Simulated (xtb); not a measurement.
xtb input (GFN2-xTB):

```bash
xtb mol.xyz --gfn 2 --ohess tight --chrg -1 --uhf 0
```
mol.xyz:
```
11

O     -0.24114944    -0.84102840    -0.09493505
C     -0.19632764     0.64183386    -0.07333629
C      1.12761910    -1.32660458    -0.07002835
C     -1.69928332     1.10693176    -0.06166690
H      0.34013320     0.99043552     0.77146960
H      0.32937421     0.99685280    -0.99053896
H      0.98614648    -2.41870460    -0.05704430
H      1.63410319    -0.98635871    -0.95889980
H      1.63020463    -1.03049387     0.78399553
H     -2.20339226     0.70491274     0.83200484
H     -1.73332877     2.15795521    -0.07870844
```

Output:

```
-----------------------------------------------------------
     |                   =====================                   |
     |                           x T B                           |
     |                   =====================                   |
     |                         S. Grimme                         |
     |          Mulliken Center for Theoretical Chemistry        |
     |                    University of Bonn                     |
      -----------------------------------------------------------

   xtb is free software: you can redistribute it and/or modify it under
   the terms of the GNU Lesser General Public License as published by
   the Free Software Foundation, either version 3 of the License, or
   (at your option) any later version.

   xtb is distributed in the hope that it will be useful,
   but WITHOUT ANY WARRANTY; without even the implied warranty of
   MERCHANTABILITY or FITNESS FOR A PARTICULAR PURPOSE.  See the
   GNU Lesser General Public License for more details.

   Cite this work as:
   * C. Bannwarth, E. Caldeweyher, S. Ehlert, A. Hansen, P. Pracht,
     J. Seibert, S. Spicher, S. Grimme, WIREs Comput. Mol. Sci., 2020, 11,
     e01493. DOI: 10.1002/wcms.1493

   for GFN2-xTB:
   * C. Bannwarth, S. Ehlert and S. Grimme., J. Chem. Theory Comput., 2019,
     15, 1652-1671. DOI: 10.1021/acs.jctc.8b01176
   for GFN1-xTB:
   * S. Grimme, C. Bannwarth, P. Shushkov, J. Chem. Theory Comput., 2017,
     13, 1989-2009. DOI: 10.1021/acs.jctc.7b00118
   for GFN0-xTB:
   * P. Pracht, E. Caldeweyher, S. Ehlert, S. Grimme, ChemRxiv, 2019, preprint.
     DOI: 10.26434/chemrxiv.8326202.v1
   for GFN-FF:
   * S. Spicher and S. Grimme, Angew. Chem. Int. Ed., 2020, 59, 15665-15673.
     DOI: 10.1002/anie.202004239

   for ALPB and GBSA implicit solvation:
   * S. Ehlert, M. Stahn, S. Spicher, S. Grimme, J. Chem. Theory Comput.,
     2021, 17, 4250-4261. DOI: 10.1021/acs.jctc.1c00471

   for ddCOSMO and CPCM-X implicit solvation:
   * M. Stahn, S. Ehlert, S. Grimme, J. Phys. Chem. A,
     2023, XX, XXXX-XXXX. DOI: 10.1021/acs.jpca.3c04382

   for DFT-D4:
   * E. Caldeweyher, C. Bannwarth and S. Grimme, J. Chem. Phys., 2017,
     147, 034112. DOI: 10.1063/1.4993215
   * E. Caldeweyher, S. Ehlert, A. Hansen, H. Neugebauer, S. Spicher,
     C. Bannwarth and S. Grimme, J. Chem. Phys., 2019, 150, 154122.
     DOI: 10.1063/1.5090222
   * E. Caldeweyher, J.-M. Mewes, S. Ehlert and S. Grimme, Phys. Chem. Chem. Phys.
     2020, 22, 8499-8512. DOI: 10.1039/D0CP00502A

   for sTDA-xTB:
   * S. Grimme and C. Bannwarth, J. Chem. Phys., 2016, 145, 054103.
     DOI: 10.1063/1.4959605

   in the mass-spec context:
   * V. Asgeirsson, C. Bauer and S. Grimme, Chem. Sci., 2017, 8, 4879.
[...]
     1   8 O        3   6 C                                       1.3786587 (max)
     2   6 C        6   1 H                                       1.1109108
     3   6 C        7   1 H                                       1.0945395 (min)
     3   6 C        8   1 H                                       1.1074503
     3   6 C        9   1 H                                       1.1079696

 * 2 distinct bonds (by element types)

   Z      Z             #   av. dist./Å        max./Å        min./Å
   1 H    6 C           4     1.1052175     1.1109108     1.0945395
   6 C    8 O           1     1.3786587     1.3786587     1.3786587

           -------------------------------------------------
          |               Frequency Printout                |
           -------------------------------------------------
 projected vibrational frequencies (cm⁻¹)
eigval :       -0.00    -0.00    -0.00    -0.00     0.00     0.00
eigval :      127.13   183.44   220.92   292.33   453.21   736.37
eigval :      836.07   957.02  1070.38  1080.40  1142.24  1157.27
eigval :     1213.46  1285.45  1347.43  1405.54  1464.68  1480.92
eigval :     1518.04  1546.77  2092.94  2573.28  2625.45  2728.20
eigval :     2735.73  2791.06  2933.95
 reduced masses (amu)
   1:  9.57   2:  9.90   3: 12.17   4:  9.54   5: 11.43   6:  8.46   7:  8.94   8:  1.96
   9:  3.70  10:  9.39  11: 10.19  12:  8.49  13:  6.16  14:  7.66  15: 12.64  16:  5.93
  17:  3.87  18:  5.75  19:  5.08  20:  2.33  21:  2.98  22:  2.37  23:  1.84  24:  1.59
  25:  1.60  26:  2.17  27:  1.58  28:  1.92  29:  1.47  30:  1.65  31:  1.85  32:  1.44
  33:  1.62
 IR intensities (km·mol⁻¹)
   1: 14.87   2: 22.26   3: 16.84   4: 12.87   5: 12.35   6: 18.88   7:  1.86   8: 24.01
   9:  6.65  10:  8.12  11: 21.23  12:256.78  13: 90.40  14: 98.63  15: 73.10  16: 19.12
  17:  7.93  18: 28.34  19:  8.00  20: 40.74  21:165.43  22: 11.87  23: 80.54  24:  0.66
  25:  1.67  26: 48.75  27:662.56  28:578.99  29:448.64  30:195.52  31:207.99  32:170.56
  33:108.37
 Raman intensities (Ä⁴*amu⁻¹)
   1:  0.00   2:  0.00   3:  0.00   4:  0.00   5:  0.00   6:  0.00   7:  0.00   8:  0.00
   9:  0.00  10:  0.00  11:  0.00  12:  0.00  13:  0.00  14:  0.00  15:  0.00  16:  0.00
  17:  0.00  18:  0.00  19:  0.00  20:  0.00  21:  0.00  22:  0.00  23:  0.00  24:  0.00
  25:  0.00  26:  0.00  27:  0.00  28:  0.00  29:  0.00  30:  0.00  31:  0.00  32:  0.00
  33:  0.00
 output can be read by thermo (or use thermo option).
 writing <g98.out> molden fake output.
 recommended (thermochemical) frequency scaling factor: 1.0
           -------------------------------------------------
          |             Thermodynamic Functions             |
           -------------------------------------------------

c1  symmetry found (for desy threshold:  0.10E+00) used in thermo

          ...................................................
          :                      SETUP                      :
          :.................................................:
          :  # frequencies                          27      :
          :  # imaginary freq.                       0      :
          :  linear?                             false      :
          :  only rotor calc.                    false      :
          :  symmetry                               c1      :
          :  rotational number                       1      :
          :  scaling factor                  1.0000000      :
          :  rotor cutoff                   50.0000000 cm⁻¹ :
          :  imag. cutoff                  -20.0000000 cm⁻¹ :
          :.................................................:

    mode    ω/cm⁻¹     T·S(HO)/kcal·mol⁻¹    T·S(FR)/kcal·mol⁻¹   T·S(vib)
   ------------------------------------------------------------------------
       1    127.13    -0.89116 ( 97.66%)    -0.77965 (  2.34%)    -0.88856
       2    183.44    -0.68368 ( 99.45%)    -0.67116 (  0.55%)    -0.68361
Note: The following floating-point exceptions are signalling: IEEE_UNDERFLOW_FLAG IEEE_DENORMAL
normal termination of xtb
       3    220.92    -0.58184 ( 99.74%)    -0.61614 (  0.26%)    -0.58193
       4    292.33    -0.43542 ( 99.91%)    -0.53323 (  0.09%)    -0.43551
   ------------------------------------------------------------------------

   temp. (K)  partition function   enthalpy   heat capacity  entropy
                                   cal/mol     cal/K/mol   cal/K/mol   J/K/mol
 298.15  VIB   9.20                 1795.971     12.368     10.425
         ROT  0.378E+05              888.752      2.981     23.928
         INT  0.348E+06             2684.723     15.349     34.353
         TR   0.439E+27             1481.254      4.968     38.132
         TOT                        4165.9769    20.3174    72.4855   303.2792

       T/K    H(0)-H(T)+PV         H(T)/Eh          T*S/Eh         G(T)/Eh
   ------------------------------------------------------------------------
    298.15    0.663891E-02    0.932086E-01    0.344402E-01    0.587684E-01
   ------------------------------------------------------------------------

         :::::::::::::::::::::::::::::::::::::::::::::::::::::
         ::                  THERMODYNAMIC                  ::
         :::::::::::::::::::::::::::::::::::::::::::::::::::::
         :: total free energy         -14.065442561302 Eh   ::
         ::.................................................::
         :: total energy              -14.124210936498 Eh   ::
         :: zero point energy           0.086569655180 Eh   ::
         :: G(RRHO) w/o ZPVE           -0.027801279983 Eh   ::
         :: G(RRHO) contrib.            0.058768375196 Eh   ::
         :::::::::::::::::::::::::::::::::::::::::::::::::::::

optimized geometry written to: xtbopt.xyz

           -------------------------------------------------
          | TOTAL ENERGY              -14.124210936498 Eh   |
          | TOTAL ENTHALPY            -14.031002374498 Eh   |
          | TOTAL FREE ENERGY         -14.065442561302 Eh   |
          | GRADIENT NORM               0.000214120512 Eh/α |
          | HOMO-LUMO GAP               6.833121100917 eV   |
           -------------------------------------------------

------------------------------------------------------------------------
------------------------------------------------------------------------
 total:
 SCF:
 ANC optimizer:
 analytical hessian:
```
